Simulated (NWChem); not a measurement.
# CH2S (methanethial) at 6 levels

Aim: a comparison of 6 runs (HF/6-31+G*, HF/pcseg-2, PBE0/def2-TZVP, M06-2X/def2-TZVPP, r2SCAN/def2-TZVPP, CCSD(T)/def2-TZVPP) of CH2S (methanethial). 

Program for the calculation: NWChem 7.3.0.

1 further run of the same task is left out (set aside as unsound or not needed). Runs told in other sessions of the task aren't counted.

**Experimental background.**

Thioformaldehyde, $\mathrm{H_2CS}$: gas-phase measurements on the free molecule

The rotational constants of the ground vibrational state are the best established values. For the main isotopologue, made by pyrolysis of trimethylene sulfide, a combined fit of rotational and infrared data in Watson's S reduction gives $(B+C)/2 = 17175.74627 \pm 0.00015$ MHz, $(B-C)/4 = 261.624045 \pm 0.000017$ MHz and $A-(B+C)/2 = 274437.607 \pm 0.011$ MHz [2]. Uncertainties here and below are one standard deviation where they come from the fits. The separate constants are $A_0 = 291613.34$, $B_0 = 17698.994$ and $C_0 = 16652.498$ MHz [1].

For $\mathrm{H_2C^{34}S}$, $(B+C)/2$ is $16882.91166 \pm 0.00011$ MHz and $A-(B+C)/2$ is $274729.46 \pm 0.19$ MHz [2]. $\mathrm{H_2{}^{13}CS}$ has $B_0 = 16998.786$ and $C_0 = 16031.192$ MHz, and HDCS has $A_0 = 202715.3$, $B_0 = 16110.811$ and $C_0 = 14891.548$ MHz [1].

One shift is decisive when these constants are set beside a calculated geometry. The equilibrium constants are larger than the ground-state ones, by about 1 % in $A$ and about half a percent in $B$ and $C$, which is far more than the experimental uncertainty.

Four fundamentals of the main isotopologue come from the combined fit, which treats their upper states as interacting [2]:
- $\nu_4$ (out-of-plane bend): $990.182588 \pm 0.000019$ cm$^{-1}$
- $\nu_6$ ($\mathrm{CH_2}$ rock): $991.020207 \pm 0.000019$ cm$^{-1}$
- $\nu_3$ (C=S stretch): $1059.205183 \pm 0.000017$ cm$^{-1}$
- $\nu_2$ ($\mathrm{CH_2}$ bend): $1455.495737 \pm 0.000025$ cm$^{-1}$

The $\nu_4$ and $\nu_6$ levels lie only 0.84 cm$^{-1}$ apart, so a calculation can easily reverse their order.

The $\mathrm{CH_2}$ stretches, quoted from earlier infrared work, are at 2971.03 cm$^{-1}$ ($\nu_1$, symmetric) and 3024.62 cm$^{-1}$ ($\nu_5$, antisymmetric) [2]. Harmonic values for these two modes lie higher, by roughly 4 to 5 %.

Hyperfine structure in the rotational spectrum of $\mathrm{H_2C^{33}S}$ gives the $^{33}$S quadrupole coupling constants $\chi_{aa} = -11.889 \pm 0.012$, $\chi_{bb} = 49.967 \pm 0.016$ and $\chi_{cc} = -38.078 \pm 0.016$ MHz [1]. The tensor is traceless, so only two of the three are independent.

Two effective structures agree within their uncertainties. The $r_{I,\epsilon}$ fit to ground-state moments of inertia of several isotopologues gives $r(\mathrm{CS}) = 161.025 \pm 0.030$ pm, $r(\mathrm{CH}) = 109.246 \pm 0.021$ pm and an H–C–S angle of $121.562 \pm 0.012^\circ$ [1]. An earlier substitution structure, quoted in the same paper, has $161.08 \pm 0.09$ pm, $109.25 \pm 0.09$ pm and $121.57 \pm 0.03^\circ$ [1]. Neither is an equilibrium geometry.

The dipole moment, which lies along the $a$ axis, is 1.6491 D, a value that both papers take from earlier work [1][2].

The least secure value is $\nu_4$ of $\mathrm{H_2C^{34}S}$, $990.02140 \pm 0.00011$ cm$^{-1}$, obtained from Coriolis perturbations in the rotational spectrum [2]. The energies of the other three excited states were estimated and held fixed in that analysis [2]. The quoted uncertainty therefore depends on those estimates, and the true one is probably larger.

Sources

[1] "Laboratory spectroscopic study of isotopic thioformaldehyde, H$_{2}$CS, and determination of its equilibrium structure" (2018, arXiv:1812.01554)
[2] "Rotational spectroscopy of the thioformaldehyde isotopologues H$_2$CS and H$_2$C$^{34}$S in four interacting excited vibrational states and an account on the rotational spectrum of thioketene, H$_2$CCS" (2023, arXiv:2309.08992)

The runs below aren't set against these values.

## 1. The structure to begin with

CH2S has 4 atoms, charge 0, and is taken as a singlet. As SMILES, `C=S`. The coordinates come from a PBE0-D4/def2-TZVP relaxation.

Bond lengths: C1–S2 1.599 Å, C1–H3 1.090 Å, C1–H4 1.090 Å. Angles: S2–C1–H3 122.2°, S2–C1–H4 122.2°, H3–C1–H4 115.6°.

## 2. Energy and gradient at HF/6-31+G(d) (spherical functions) (run 1)

The input, nw.nw:

```
start nw
memory stack 880 mb heap 220 mb global 1100 mb
geometry units angstrom noautosym nocenter noautoz
   C     -0.096100    -0.033540    -0.040190
   S      1.308390     0.456540     0.547110
   H     -0.972060    -0.177290     0.593080
   H     -0.240220    -0.245710    -1.100000
end
basis spherical bse
   * library 6-31+G*
end
scf
   thresh 1e-08
   maxiter 80
   print low
end
task scf gradient
```

The run is started by

```sh
$ nwchem nw.nw > nw.out
```

Standard output:

```text
[...]
  functions       =    44
[...]
  wavefunction    = RHF
[...]
         Total SCF energy =   -436.506440359917
      One-electron energy =   -691.078494468153
      Two-electron energy =    209.543748965703
 Nuclear repulsion energy =     45.028305142534
        Time for solution =      2.2s
[...]
                         RHF ENERGY GRADIENTS
    atom               coordinates                        gradient
                 x          y          z           x          y          z
   1 C      -0.181603  -0.063381  -0.075948    0.006888   0.002400   0.002874
   2 S       2.472499   0.862736   1.033888    0.001046   0.000366   0.000438
   3 H      -1.836927  -0.335030   1.120759   -0.007039  -0.001096   0.005448
   4 H      -0.453950  -0.464325  -2.078699   -0.000895  -0.001670  -0.008760
 Task  times  cpu:        3.1s     wall:        3.1s
 Total times  cpu:        3.1s     wall:        3.1s
```

Run time: 3.9 s. Hardware: 1 thread of Intel Xeon 6975P-C (Granite Rapids), shared host; peak memory 0.093 GiB.

## 3. Energy and gradient at HF/pcseg-2 (run 2)

The input, job.xyz:

```xyz
4

C     -0.096100    -0.033540    -0.040190
S      1.308390     0.456540     0.547110
H     -0.972060    -0.177290     0.593080
H     -0.240220    -0.245710    -1.100000
```

The input, job.nw:

```
start job
memory 2200 mb

geometry noautosym nocenter noautoz
  load job.xyz
end

basis spherical bse
  * library pcseg-2
end

scf
  thresh 1e-08
  maxiter 80
end

task scf gradient
```

The run is started by

```sh
$ nwchem job.nw > job.out
```

Standard output:

```text
[...]
  functions       =    92
[...]
  wavefunction    = RHF
[...]
         Total SCF energy =   -436.549618739643
      One-electron energy =   -691.411021051745
      Two-electron energy =    209.833097169569
 Nuclear repulsion energy =     45.028305142534
        Time for solution =     16.8s
[...]
                         RHF ENERGY GRADIENTS
    atom               coordinates                        gradient
                 x          y          z           x          y          z
   1 C      -0.181603  -0.063381  -0.075948    0.001097   0.000380   0.000453
   2 S       2.472499   0.862736   1.033888    0.008074   0.002818   0.003377
   3 H      -1.836927  -0.335030   1.120759   -0.007873  -0.001292   0.005687
   4 H      -0.453950  -0.464325  -2.078699   -0.001299  -0.001906  -0.009517
[...]
```

Wall time 22 s (1 thread of Intel Xeon 6975P-C (Granite Rapids), shared host); peak memory 0.1 GiB.

Runs 3 to 5 aren't shown in full; the table further down has their settings and results.

## 4. A single-point energy at CCSD(T)/def2-TZVPP (run 6)

The input, run.nw:

```
start run
title "CH2S"
memory total 2200 mb
geometry units atomic noautosym nocenter noautoz
  C     -0.18160268    -0.06338141    -0.07594809
  S      2.47249876     0.86273556     1.03388806
  H     -1.83692718    -0.33502954     1.12075877
  H     -0.45395001    -0.46432461    -2.07869874
end
basis "ao basis" spherical bse
  * library def2-TZVPP
end
scf
  thresh 1e-08
  maxiter 80
end
ccsd
  freeze core 6
  maxiter 60
end
task ccsd(t) energy
```

The run is started by

```sh
$ nwchem run.nw > run.out
```

Standard output:

```text
[...]
  functions       =   101
[...]
  wavefunction    = RHF
[...]
         Total SCF energy =   -436.552833561251
      One-electron energy =   -691.249470910363
      Two-electron energy =    209.668335372445
 Nuclear repulsion energy =     45.028301976667
        Time for solution =     13.8s
[...]
 Total MP2 energy:           -436.887247560939727
[...]
             energy      energy      error      ampl     ampl      Block
                                                time     time      time
[...]
 Total CCSD energy:           -436.912722819810313
[...]
 Total CCSD+T(CCSD) energy:           -436.931595033264216
[...]
 Total CCSD(T) energy:                -436.930930295773635
[...]
```

Run time: 1.8 min. Hardware: 1 thread of Intel Xeon 6975P-C (Granite Rapids), shared host; peak memory 0.21 GiB.

## 5. The series

```tsv
run	level	iteration cap	module	energy (Eh)	largest force (eV/Å)	wall time
1	HF/6-31+G* (spherical functions)	80	scf	-436.506440	0.461	3.9 s
2	HF/pcseg-2	80	scf	-436.549619	0.504	22 s
3	PBE0/def2-TZVP	100	dft	-437.297388	0.001	22 s
4	M06-2X/def2-TZVPP	100	dft	-437.449941	0.143	20 s
5	r2SCAN/def2-TZVPP	100	dft	-437.433976	0.252	20 s
6	CCSD(T)/def2-TZVPP	80	ccsd(t)	-436.930930	–	1.8 min
```

## 6. Outcome

```
                                          quantity          value
                               run 6: total energy  -436.93093 Eh
        run 6: HOMO energy (Hartree–Fock orbitals)       -9.54 eV
        run 6: LUMO energy (Hartree–Fock orbitals)        1.28 eV
      run 6: HOMO–LUMO gap (Hartree–Fock orbitals)       10.82 eV
run 6: correlation energy (6 core orbitals frozen)     -378.1 mEh
                             run 6: (T) correction     -18.21 mEh
```

Over runs 2, 3, 4, 5 the dipole moment (its size) runs from 1.67 D (M06-2X/def2-TZVPP) to 2.15 D (HF/pcseg-2). The two ends differ in method and basis. Over runs 2, 3, 4, 5 the HOMO–LUMO gap runs from 2.27 eV (r2SCAN/def2-TZVPP) to 10.73 eV (HF/pcseg-2). Totals of different functionals can't be ranked against each other. All runs together took 3.2 min, the longest 1.8 min.
